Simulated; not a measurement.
# C5H7N: one molecule under many settings, part 2 of 2

Gaussian basis; the settings change from run to run.

## (9) r2SCAN0/6-31G

Set apart from the defaults: a grid of angular degree 23, finite nuclei, D3(BJ) dispersion, high accuracy.

Contents of in.yaml:

```yaml
crystal:
  periodic: [false, false, false]
  atoms:
    - {symbol: C, position_ang: [-0.454894, -0.682612, 1.762278]}
    - {symbol: C, position_ang: [-0.106634, -0.158528, 0.411832]}
    - {symbol: C, position_ang: [0.548152, -0.862178, -0.634751]}
    - {symbol: C, position_ang: [0.671011, -0.009551, -1.700779]}
    - {symbol: N, position_ang: [0.117623, 1.181878, -1.343245]}
    - {symbol: C, position_ang: [-0.357731, 1.103752, -0.065264]}
    - {symbol: H, position_ang: [0.435518, -1.004048, 2.310505]}
    - {symbol: H, position_ang: [-1.123587, -1.545951, 1.698002]}
    - {symbol: H, position_ang: [-0.955566, 0.079477, 2.362737]}
    - {symbol: H, position_ang: [0.891153, -1.885372, -0.604186]}
    - {symbol: H, position_ang: [1.105410, -0.157048, -2.676421]}
    - {symbol: H, position_ang: [0.065962, 1.993857, -1.929321]}
    - {symbol: H, position_ang: [-0.836418, 1.946337, 0.408603]}
basis:
  gaussian: {orbitals: 6-31G, final_grid: {core_spheres: 8, valence_spheres: 7, degree: 23}, nuclear_model: gaussian}
hamiltonian: {xc: {name: r2SCAN0}, dispersion: d3bj}
accuracy: high
output: {forces: true}
```

The run is started by

```sh
$ dft run in.yaml --threads 4 --pin off --events-out ev --progress --plain --max-ram 10444MiB
```

Output (excerpt; [...] marks lines left out):

```text
Warning: the engine holds no damping parameters fitted to this dispersion correction and functional, so the run takes those fitted to r2scan0 beside the three-body term, which d3bj leaves out (hamiltonian.dispersion, under Limitations)
Functional definition: r2SCAN0
  name "r2SCAN0"
  cite "Bursch, Neugebauer, Ehlert & Grimme, J. Chem. Phys. 156, 134105 (2022) doi:10.1063/5.0086040"
  cite "Furness, Kaplan, Ning, Perdew & Sun, J. Phys. Chem. Lett. 11, 8208 (2020) doi:10.1021/acs.jpclett.0c02405"
  cite "Furness, Kaplan, Ning, Perdew & Sun, J. Phys. Chem. Lett. 11, 9248 (2020) doi:10.1021/acs.jpclett.0c03077"
  parent r2scan
[...]
1845 factors; integrals over basis functions are off by at most 3.3e-9 eV
[...]
mean field -6782.17188926 eV, -249.2402198090 hartree, gradient 9.9e-8 eV, S^2 0.000000; 0 other end points of the search recorded, 0 dependent functions left out
[...]
reference -6782.17189002 eV, -249.2402198369 hartree; 22, 22 occupied and 46, 46 virtual orbitals, 1845 factors
[...]
Atom 2 at     0.548152    -0.862178    -0.634751 Å, force     0.203411    -0.551504    -0.025168 eV/Å
Atom 3 at     0.671011    -0.009551    -1.700779 Å, force     0.390220    -0.377092    -0.654445 eV/Å
Atom 4 at     0.117623     1.181878    -1.343245 Å, force    -0.063685     0.676864    -0.449718 eV/Å
Atom 5 at    -0.357731     1.103752    -0.065264 Å, force    -0.396249     0.538419     0.548237 eV/Å
Atom 6 at     0.435518    -1.004048     2.310505 Å, force    -0.038903     0.013744    -0.019060 eV/Å
Atom 7 at    -1.123587    -1.545951     1.698002 Å, force     0.025459     0.035784     0.007426 eV/Å
Atom 8 at    -0.955566     0.079477     2.362737 Å, force     0.021601    -0.035058    -0.024992 eV/Å
Atom 9 at     0.891153    -1.885372    -0.604186 Å, force    -0.054597     0.129453     0.024560 eV/Å
Atom 10 at     1.105410    -0.157048    -2.676421 Å, force    -0.059339    -0.003869     0.154354 eV/Å
Atom 11 at     0.065962     1.993857    -1.929321 Å, force     0.004568    -0.106902     0.082111 eV/Å
Atom 12 at    -0.836418     1.946337     0.408603 Å, force     0.067795    -0.142230    -0.045029 eV/Å
Dipole moment:    -0.024870     0.301774    -0.203404 e Å
```

Wall time 2 s (4 threads of Arm Neoverse V1, shared host); peak memory 0.51 GiB.

Largest force 0.865 eV/Å, dipole 1.75 D.

## (10) wB97M-V/cc-pVTZ

Edit in.yaml of step 9 so:

```diff
@@ -17,5 +17,4 @@
 basis:
-  gaussian: {orbitals: 6-31G, final_grid: {core_spheres: 8, valence_spheres: 7, degree: 23}, nuclear_model: gaussian}
-hamiltonian: {xc: {name: r2SCAN0}, dispersion: d3bj}
-accuracy: high
+  gaussian: {orbitals: cc-pVTZ}
+hamiltonian: {xc: {name: wB97M-V}}
 output: {forces: true}
```

The command is unchanged.

Output (excerpt; [...] marks lines left out):

```text
Functional definition: wB97M-V
  name "wB97M-V"
  cite "Mardirossian & Head-Gordon, J. Chem. Phys. 144, 214110 (2016) doi:10.1063/1.4952647"
  cite "Becke, J. Chem. Phys. 107, 8554 (1997) doi:10.1063/1.475007"
  cite "Vydrov & Van Voorhis, J. Chem. Phys. 133, 244103 (2010) doi:10.1063/1.3521275"
  # Of w^i u^j: cxij and so on, Table III.
[...]
  gx(w, u) = 1 - cx + cx01*u + cx10*w
  gss(w, u) = css00 + css04*u^4 + css10*w + css20*w^2 + css43*w^4*u^3
  gos(w, u) = cos00 + cos10*w + (cos20 + cos21*u)*w^2 + (cos60 + cos61*u)*w^6
[...]
      + integral(e_c_pw_mod_opposite_spin*gos(b97_w_opposite, b97_u_opposite)) + vv10(b, c)
1415 factors; their error is unknown
369 factors; integrals over basis functions are off by at most 6.9e-6 eV
[...]
Atom 3 at     0.671011    -0.009551    -1.700779 Å, force     0.098175    -0.196733    -0.070917 eV/Å
Atom 4 at     0.117623     1.181878    -1.343245 Å, force    -0.010091     0.210715    -0.171844 eV/Å
Atom 5 at    -0.357731     1.103752    -0.065264 Å, force    -0.084598    -0.025303     0.251431 eV/Å
Atom 6 at     0.435518    -1.004048     2.310505 Å, force    -0.080364     0.034437    -0.050263 eV/Å
Atom 7 at    -1.123587    -1.545951     1.698002 Å, force     0.057026     0.081846     0.004812 eV/Å
Atom 8 at    -0.955566     0.079477     2.362737 Å, force     0.037675    -0.058428    -0.045129 eV/Å
Atom 9 at     0.891153    -1.885372    -0.604186 Å, force    -0.026987     0.079383    -0.001451 eV/Å
Atom 10 at     1.105410    -0.157048    -2.676421 Å, force    -0.039464     0.016591     0.085718 eV/Å
Atom 11 at     0.065962     1.993857    -1.929321 Å, force     0.002301    -0.033220     0.021999 eV/Å
Atom 12 at    -0.836418     1.946337     0.408603 Å, force     0.039948    -0.070184    -0.037887 eV/Å
Dipole moment:    -0.024143     0.299815    -0.203442 e Å
```

It took 12 s on 4 threads of Arm Neoverse V1, shared host; peak memory 1.1 GiB.

Largest force 0.300 eV/Å, dipole 1.74 D.

## (11) The runs in one table

```tsv
level	charge	multiplicity	geometry	functions	energy (eV)	time
rPW86-PBE/def2-SVP	0	1	relaxed	119	-6799.072	2.3 s
PBEsol/def2-TZVPD	0	1	shaken	285	-6735.698	3.6 s
PBE/aug-cc-pVDZ	0	1	relaxed	201	-6781.202	2.8 s
B3LYP/def2-TZVP	0	1	relaxed	228	-6792.034	19 s
r2SCAN50/def2-TZVPP	0	1	shaken	284	-6763.803	8.5 s
PBE/def2-mTZVP	0	1	relaxed	135	-6784.911	1.2 s
wB97X/pcseg-2	0	1	shaken	278	-6785.951	38 s
r2SCAN0/6-31G	0	1	relaxed	68	-6782.263	2 s
wB97M-V/cc-pVTZ	0	1	relaxed	278	-6788.259	12 s
```

## (12) Summary of results

This closing draws on all 2 parts.

| quantity | value |
| --- | --- |
| runs | 9 |
| quickest | PBE/def2-mTZVP, 1.2 s |
| slowest | wB97X/pcseg-2, 38 s |
| spread of total energies, same state and geometry | 17.9 eV |
| dipole, same state and geometry | 1.72 to 1.75 D |

What this shows: Run time spans a factor of 30, from PBE/def2-mTZVP to wB97X/pcseg-2. The jobs differ in tasks and options as well as level. The totals spread over 18 eV; they can't be compared across methods or bases. At that geometry and state the dipole changes by 2 % between the lowest and highest value.
